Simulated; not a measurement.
Results of RPBE (plane waves, PAW) for rock-salt BaSe.

Numerical settings: plane-wave cutoff 520 eV, 10×10×10 k mesh, Fermi–Dirac smearing 0.01 eV, scalar-relativistic PAW data made under PBE.

Properties against volume:

| V (Å³/atom) | P (GPa) | direct gap at Γ (eV) | smallest gap on the k mesh (eV) |
|---|---|---|---|
| 36.118 | 2.24 | 3.316 | 2.123 |
| 36.887 | 1.41 | 3.226 | 2.157 |
| 37.655 | 0.66 | 3.140 | 2.187 |
| 38.424 | -0.01 | 3.057 | 2.214 |
| 39.192 | -0.61 | 2.977 | 2.239 |
| 39.961 | -1.15 | 2.901 | 2.261 |
| 40.729 | -1.63 | 2.828 | 2.281 |

The fundamental gap (2.21 eV at the equilibrium volume, with added k points) lies elsewhere than Γ–Γ.

Measured, for comparison: band gap 3.42 eV (2 K, zero-point motion not removed, indirect Γ–X, single crystal, as cited; as tabulated in Sobolev et al. (2017), doi:10.1007/s10812-017-0427-1).

Spin–orbit coupling is not included.
